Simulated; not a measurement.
In r²SCAN in a plane-wave PAW code, BaTiO3 in the cubic perovskite structure (Pm-3m) relaxes to a = 3.994 Å. Ba has 12 nearest neighbours from 2.82 Å (cuboctahedral); Ti has 6 nearest neighbours from 2.00 Å (octahedral). Against the elements it lies at -3.37 eV/atom, with no fitted shifts.

It is gapped at this level: 2.17 eV (indirect). The valence maximum lies at R and the conduction minimum at Γ. HSE06 on the same cell gives 3.21 eV. Gap from r²SCAN with spin–orbit coupling: 2.16 eV.

The bulk modulus is 181 GPa. The relaxed-ion elastic constants in GPa are C11 = 315, C12 = 114, C44 = 133. The elastic constants imply a Debye temperature near 624 K. Perturbation theory gives ε∞ = 6.04. Born charges are Ba +2.74, Ti +7.21, O -3.32 e. The phonon dispersion is unstable, down to 228i cm⁻¹. Without the LO–TO term the highest mode at Γ lies at 473 cm^-1. Bader charges are Ba +1.57, Ti +2.32, O -1.30 e.

Measured, for comparison: gap (eV) 3.20 [temperature not stated; as given in Yu-ichiro Matsushita, Kazuma Nakamura, Atsushi Oshiyama, Physical Review B (2011), arXiv:1104.2769] against 2.17 (2.16 with spin–orbit coupling); HSE06 3.21; a (Å) 4.001 [high temperature; as given in Yubo Zhang, Jianwei Sun, John P. Perdew et al., Physical review. B. (2017), arXiv:1702.04817] against 3.994; B₀ (GPa) 162 [temperature not stated; as given in Yu-ichiro Matsushita, Kazuma Nakamura, Atsushi Oshiyama, Physical Review B (2011), arXiv:1104.2769] against 181. The calculation is for a static lattice.

This is a known high-temperature phase of the composition, computed here at zero pressure and temperature. Symmetry was held in the r²SCAN relaxation. No spin polarisation was allowed. The references are the lowest solids computed at this level, not always the standard phases (solids in place of the gases). Scalar-relativistic: spin–orbit coupling is off unless named, which matters more the heavier the elements.

Potentials: the later of the program's two PAW sets.
